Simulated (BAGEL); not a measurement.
# HF/3-21G (density fitting with qzvpp-jkfit) run of C3HN (cyanoacetylene)

Aim: the vertical singlet–triplet gap of C3HN (cyanoacetylene) at HF/3-21G (density fitting with qzvpp-jkfit), from 2 runs. 

The results are computed with BAGEL 1.2.2.

2 further runs of the same task are left out: 2 set aside as unsound or not needed. Runs told in other sessions of the task aren't counted.

**What was measured.**

From NIST CCCBDB, for the gas: dipole moment 3.72 D.

How close the calculation comes is told below.

### 1 Starting point

C3HN has 5 atoms, charge 0, and is taken as a singlet. SMILES: `C#CC#N`. The shape is that of a PBE0-D4/def2-TZVP optimisation.

Bond lengths: C1–C2 1.201 Å, C2–C3 1.369 Å, C3–N4 1.154 Å, C1–H5 1.066 Å. Angles: C1–C2–C3 180.0°, C2–C3–N4 180.0°, C2–C1–H5 179.9°.

### 2 The energy at HF/3-21G (density fitting with qzvpp-jkfit)

input.json reads:

```json
{ "bagel": [

{
  "title": "molecule",
  "basis": "3-21g",
  "df_basis": "qzvpp-jkfit",
  "angstrom": true,
  "geometry": [
    { "atom": "C", "xyz": [   -0.137800,    1.253000,    0.148800 ] },
    { "atom": "C", "xyz": [   -0.000300,    0.068900,    0.002100 ] },
    { "atom": "C", "xyz": [    0.157500,   -1.280600,   -0.165000 ] },
    { "atom": "N", "xyz": [    0.291100,   -2.418400,   -0.305600 ] },
    { "atom": "H", "xyz": [   -0.260600,    2.303500,    0.278300 ] }
  ]
},
{ "title": "hf" },
{ "title": "print", "file": "orbitals.molden", "orbitals": true }

]}
```

The run is started by

```bash
$ BAGEL_NUM_THREADS=1 BAGEL input.json > input.out
```

The log of the run:

```text
* using 1 threads per process

  ===============================================================
  ===============================================================

  *** Geometry ***

  { "atom" : "C", "xyz" : [     -0.260404,      2.367827,      0.281191 ] },
  { "atom" : "C", "xyz" : [     -0.000567,      0.130202,      0.003968 ] },
  { "atom" : "C", "xyz" : [      0.297632,     -2.419983,     -0.311805 ] },
  { "atom" : "N", "xyz" : [      0.550099,     -4.570114,     -0.577500 ] },
  { "atom" : "H", "xyz" : [     -0.492463,      4.352984,      0.525911 ] },

  Number of auxiliary basis functions:      320

  Since a DF basis is specified, we compute 2- and 3-index integrals:
    o Being stored without compression. Storage requirement is 0.004 GB

  Number of basis functions:       38
  Number of electrons      :       26

    * METHOD: MOLECULE                             0.11

  *** RHF ***

  === Nuclear Repulsion ===
    77.2500150810

      * DIIS with orbital gradients will be used.

  === RHF iteration (3-21g) ===
      0       -167.48720974          0.03059883           0.02
      1       -167.53548004          0.02816058           0.02
      2       -167.61028054          0.00330209           0.02
      3       -167.61224826          0.00156262           0.02
      4       -167.61253174          0.00033158           0.02
      5       -167.61255581          0.00009042           0.02
      6       -167.61255803          0.00002806           0.02
      7       -167.61255820          0.00000562           0.02
      8       -167.61255820          0.00000410           0.02
      9       -167.61255820          0.00000097           0.02
     10       -167.61255820          0.00000033           0.02
     11       -167.61255820          0.00000011           0.02
     12       -167.61255820          0.00000003           0.02
     13       -167.61255820          0.00000001           0.02
     14       -167.61255820          0.00000000           0.02
    * SCF iteration converged.

    * Permanent dipole moment:
           (    0.178080,    -1.522258,    -0.188099) a.u.

    * METHOD: HF                                   0.36

    * METHOD: PRINT                                0.01

  ===============================================================
```

Wall time 0.81 s (1 thread of Intel Xeon Platinum 8259CL at 2.50GHz (Skylake/Cascade Lake), shared host); peak memory 0.079 GiB.

### 3 The triplet, same level

input.json: that of step 2 with these lines changed.

```diff
@@ -15,3 +15,3 @@
 },
-{ "title": "hf" },
+{ "title": "uhf", "charge": 0, "nopen": 2 },
 { "title": "print", "file": "orbitals.molden", "orbitals": true }
```

The run is started by

```bash
$ BAGEL_NUM_THREADS=1 BAGEL input.json > input.out
```

The log of the run:

```text
* using 1 threads per process

  ===============================================================
  ===============================================================

  *** Geometry ***

  { "atom" : "C", "xyz" : [     -0.260404,      2.367827,      0.281191 ] },
  { "atom" : "C", "xyz" : [     -0.000567,      0.130202,      0.003968 ] },
  { "atom" : "C", "xyz" : [      0.297632,     -2.419983,     -0.311805 ] },
  { "atom" : "N", "xyz" : [      0.550099,     -4.570114,     -0.577500 ] },
  { "atom" : "H", "xyz" : [     -0.492463,      4.352984,      0.525911 ] },

  Number of auxiliary basis functions:      320

  Since a DF basis is specified, we compute 2- and 3-index integrals:
    o Being stored without compression. Storage requirement is 0.004 GB

  Number of basis functions:       38
  Number of electrons      :       26

    * METHOD: MOLECULE                             0.11

  *** Open-shell HF ***

  === Nuclear Repulsion ===
    77.2500150810

      * DIIS with orbital gradients will be used.

  === UHF iteration (3-21g) ===
      0       -167.28580897          0.05668513           0.02
      1       -167.34760172          0.05063596           0.02
      2       -167.36871623          0.04724059           0.03
      3       -167.43596110          0.00356627           0.02
      4       -167.44146736          0.00264316           0.02
      5       -167.44362950          0.00225493           0.02
      6       -167.44730212          0.00211986           0.02
      7       -167.45120954          0.00189909           0.02
      8       -167.45718008          0.00112961           0.02
      9       -167.45782984          0.00081286           0.02
     10       -167.45881800          0.00053550           0.02
     11       -167.45885066          0.00026083           0.02
     12       -167.45895419          0.00012776           0.02
     13       -167.45900552          0.00004983           0.02
     14       -167.45902993          0.00003102           0.02
     15       -167.45904861          0.00002311           0.02
     16       -167.45906821          0.00001793           0.03
     17       -167.45908553          0.00001509           0.03
     18       -167.45909279          0.00001361           0.03
     19       -167.45910333          0.00001288           0.02
     20       -167.45913435          0.00000914           0.02
     21       -167.45914500          0.00000734           0.02
     22       -167.45914657          0.00000453           0.03
     23       -167.45914659          0.00000360           0.03
     24       -167.45914659          0.00000200           0.03
     25       -167.45914660          0.00000109           0.03
     26       -167.45914658          0.00000078           0.03
     27       -167.45914654          0.00000066           0.03
     28       -167.45914653          0.00000056           0.03
     29       -167.45914656          0.00000043           0.03
     30       -167.45914659          0.00000030           0.03
     31       -167.45914660          0.00000020           0.03
     32       -167.45914660          0.00000016           0.03
     33       -167.45914660          0.00000008           0.03
     34       -167.45914660          0.00000006           0.03
     35       -167.45914660          0.00000004           0.03
     36       -167.45914660          0.00000003           0.03
     37       -167.45914660          0.00000002           0.02
     38       -167.45914660          0.00000002           0.02
     39       -167.45914660          0.00000002           0.02
     40       -167.45914660          0.00000001           0.02
     41       -167.45914660          0.00000001           0.02
    * SCF iteration converged.

    * S^2 (UHF) is 2.1863

    * Permanent dipole moment:
           (    0.190273,    -1.626155,    -0.200823) a.u.

    * METHOD: UHF                                  1.15

    * METHOD: PRINT                                0.00

  ===============================================================
```

Wall time 1.6 s (1 thread of Intel Xeon Platinum 8259CL at 2.50GHz (Skylake/Cascade Lake), shared host); peak memory 0.079 GiB.

### 4 Outcome

Level: HF/3-21G (density fitting with qzvpp-jkfit).

| quantity | value |
| --- | --- |
| singlet: total energy | -167.61256 Eh |
| singlet: dipole moment | 3.92 D |
| singlet: HOMO energy | -11.56 eV |
| singlet: LUMO energy | 2.84 eV |
| singlet: HOMO–LUMO gap | 14.40 eV |
| triplet: total energy | -167.45915 Eh |
| triplet: dipole moment | 4.19 D |
| triplet: ⟨S²⟩ | 2.186 |
| vertical energy of the triplet above the singlet | 4.175 eV |

**Reading.** At this shape the triplet lies 4.17 eV (403 kJ/mol) above the singlet. At HF/3-21G: The measured dipole moment is 3.72 D (NIST CCCBDB); the computed value is 0.20 D (6 %) too high. ⟨S²⟩ (triplet) is 2.19 where a pure triplet has 2.00: the reference is spin-contaminated.
